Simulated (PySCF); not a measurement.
**C2H4 (ethylene): SVWN5/def2-TZVP**

What is the vertical singlet–triplet gap of C2H4 (ethylene) at SVWN5/def2-TZVP? 

The calculation is run with PySCF 2.14.0.

1 further run of the same task is left out (set aside as unsound or not needed).

**What is known from experiment.**

Ethylene is a planar molecule of D₂h symmetry, its two CH₂ groups joined by a σ and a π bond, and the spin–spin couplings map this framework. They were measured by ¹³C NMR on gaseous, doubly enriched ¹³C₂H₄ at room temperature and extrapolated to zero density. The one-bond couplings are ¹J(C,C) = 67.92 ± 0.02 Hz and ¹J(C,H) = 156.03 ± 0.02 Hz, and ²J(C,H) is −2.55 Hz [1]. Between protons the coupling is 2.53 Hz within a CH₂ group, 11.81 Hz cis and 19.18 Hz trans across the double bond, each ± 0.02 Hz [1]. The absolute shieldings of the isolated molecule, referenced to external liquid TMS, are 64.367 ± 0.003 ppm for ¹³C and 25.462 ± 0.002 ppm for ¹H [1].

The molecular symmetry divides the vibrations into infrared-active and infrared-inactive sets. Gas-phase fundamentals quoted from earlier work include the active modes ν₇ (CH₂ wag) at 949.3, ν₁₂ (CH₂ scissoring) at 1443.5, ν₁₁ (CH stretch) at 2988.7 and ν₉ (CH stretch) at 3105.5 cm⁻¹, and the inactive ν₈ at 943 and ν₃ (scissoring) at 1342 cm⁻¹ [4]. Anharmonicity is decisive for the CH stretches, whose harmonic wavenumbers lie higher by roughly 150 cm⁻¹.

Condensed surroundings move these bands unevenly. For ethylene held in a type I clathrate hydrate at 6 K, tentative assignments put ν₇ at 949.54, a component of ν₁₂ at 1434.79, ν₁₁ at 2974.33 and ν₉ at 3090.16 cm⁻¹ [4]. The wag is thus almost unmoved, while the CH stretches fall by 14–15 cm⁻¹. Bands tentatively given to ν₈ (937.25), ν₄ (1023.79), ν₆ (1222.66) and ν₃ (1338.13 cm⁻¹) also appear there [4], presumably because the water cage lowers the symmetry. Ethylene formed by adding hydrogen atoms to C₂H₂ ice at 10 K shows ν₇ at 956 and ν₁₂ at 1437 cm⁻¹ in reflection–absorption spectra [3]; the wag is here about 7 cm⁻¹ above its gas value.

Ethylene gas flowing in argon over activated carbon gave bands at 950, 1420, 2970 and 3129 cm⁻¹ [5]. The first agrees with ν₇. The others lie 19–24 cm⁻¹ from the nearest infrared-active gas-phase fundamentals listed here, possibly because they mark maxima of rotational envelopes, and are doubtful as band origins.

The π electrons give rise to the first strong absorption in the vacuum ultraviolet. At 1 mbar, ethylene gas shows a doublet with peaks at 172.8 and 174.1 nm [6], or 7.1–7.2 eV. The peaks stand on a continuum, and added argon shifts them to the red [6]. They fall where the π→3s Rydberg transition is known to begin, overlapping the broad π→π* band, so neither is a vertical π→π* energy.

Although it has no dipole moment, the neutral molecule binds a positron: resonant annihilation in low-pressure gas gives a binding energy of 20 ± 10 meV, the wide error bar reflecting additional uncertainties in the measurement [2].

Sources

[1] "Gas-Phase Studies of NMR Shielding and Indirect Spin–Spin Coupling in 13C-Enriched Ethane and Ethylene" (2024, doi:10.3390/molecules29184460)
[2] "Effect of chlorination on positron binding to hydrocarbons: experiment and theory" (2021, arXiv:2104.05338)
[3] "Formation of complex molecules in translucent clouds: Acetaldehyde, vinyl alcohol, ketene, and ethanol via nonenergetic processing of C2H2 ice" (2020, arXiv:2002.06971)
[4] "Infrared spectroscopy of clathrate hydrates for planetary science: the ethylene case" (2021, arXiv:2104.07107)
[5] "Ethylene Elimination Using Activated Carbons Obtained from Baru (Dipteryx alata vog.) Waste and Impregnated with Copper Oxide" (2024, doi:10.3390/molecules29122717)
[6] "Absorption spectroscopy of xenon and ethylene-noble gas mixtures at high pressure: Towards Bose-Einstein condensation of vacuum ultraviolet photons" (2016, arXiv:1608.00502)

The runs below aren't set against these values.

## (1) The structure to begin with

C2H4 has 6 atoms, charge 0, and is taken as a singlet. As SMILES, `C=C`. The coordinates come from a PBE0-D4/def2-TZVP relaxation.

Bond lengths: C1–C2 1.323 Å, C1–H3 1.085 Å, C1–H4 1.085 Å, C2–H5 1.085 Å, C2–H6 1.085 Å. Angles: C1–C2–H5 121.7°, C1–C2–H6 121.7°, C2–C1–H3 121.7°, C2–C1–H4 121.7°, H5–C2–H6 116.7°, H3–C1–H4 116.7°.

## (2) A single-point energy at SVWN5/def2-TZVP

Input file run.py:

```python
from pyscf import gto, dft

molecule = gto.M(
    atom='''
C       -0.087440      -0.639940      -0.142820
C        0.087490       0.639940       0.142810
H        0.031980      -1.412740       0.608940
H       -0.357440      -0.969100      -1.140500
H       -0.032090       1.412740      -0.608910
H        0.357510       0.969090       1.140480
''',
    verbose=3,
    max_memory=1860,
    charge=0,
    basis='def2-tzvp',
)

mf = dft.RKS(molecule, xc='svwn')
mf.grids.level = 5
mf.conv_tol = 1e-10
mf.kernel()
if not mf.converged:
    mf = mf.newton().run(mf.mo_coeff, mf.mo_occ)

e_tot = mf.e_tot
print('Final energy', e_tot)
```

Launch:

```console
$ OMP_NUM_THREADS=1 python run.py
```

Standard output:

```text
converged SCF energy = -77.8544353589681
Final energy -77.8544353589681
```

It took 5.4 s on 1 thread of Arm Neoverse V2, shared host; peak memory 0.29 GiB.

## (3) The triplet at the same level

Input file input.py:

```python
from pyscf import gto, dft

mol = gto.M(
    atom=[
    ('C', (-0.087440, -0.639940, -0.142820)),
    ('C', (0.087490, 0.639940, 0.142810)),
    ('H', (0.031980, -1.412740, 0.608940)),
    ('H', (-0.357440, -0.969100, -1.140500)),
    ('H', (-0.032090, 1.412740, -0.608910)),
    ('H', (0.357510, 0.969090, 1.140480)),
],
    verbose=4,
    max_memory=1860,
    spin=2,
    basis='def2-tzvp',
    charge=0,
)

mf = dft.UKS(mol)
mf.xc = 'svwn'
mf.grids.level = 5
mf.conv_tol = 1e-10
mf.kernel()
if not mf.converged:
    mf = mf.newton().run(mf.mo_coeff, mf.mo_occ)

etot = mf.e_tot
print('E(%s) = %.9f' % ('SVWN5', etot))
```

Launch:

```console
$ OMP_NUM_THREADS=1 python input.py
```

Standard output:

```text
PySCF version 2.14.0

[... 57 lines left out ...]
[... the frontier-level lines of each cycle are left out ...]
[... 5 lines left out ...]
[... 5 lines left out ...]
[... 5 lines left out ...]
[... 5 lines left out ...]
[... 5 lines left out ...]

cycle= 6 E= -77.673907041692  delta_E= -3.24e-07  |g|= 7.3e-05  |ddm|= 0.000932


cycle= 7 E= -77.6739070465638  delta_E= -4.87e-09  |g|= 9.98e-06  |ddm|= 0.000119


cycle= 8 E= -77.6739070466406  delta_E= -7.68e-11  |g|= 1.31e-06  |ddm|= 1.35e-05


Extra cycle  E= -77.6739070466404  delta_E= 1.99e-13  |g|= 1.52e-06  |ddm|= 2.09e-06
converged SCF energy = -77.6739070466404  <S^2> = 2.0040727  2S+1 = 3.0027139
E(SVWN5) = -77.673907047
```

Run time: 9 s. Hardware: 1 thread of Arm Neoverse V2, shared host; peak memory 0.29 GiB.

## (4) Results

At SVWN5/def2-TZVP:

```
                                        quantity         value
                           singlet: total energy  -77.85444 Eh
                          singlet: dipole moment        0.00 D
                            singlet: HOMO energy      -6.96 eV
                            singlet: LUMO energy      -1.16 eV
                          singlet: HOMO–LUMO gap       5.79 eV
                           triplet: total energy  -77.67391 Eh
                          triplet: dipole moment        0.00 D
     triplet: HOMO energy (highest over α and β)      -2.27 eV
                                   triplet: ⟨S²⟩         2.004
vertical energy of the triplet above the singlet      4.912 eV
```

In words: At this shape the triplet lies 4.91 eV (474 kJ/mol) above the singlet. Mulliken charges (singlet) run from -0.29 on C1 to +0.15 on H3.
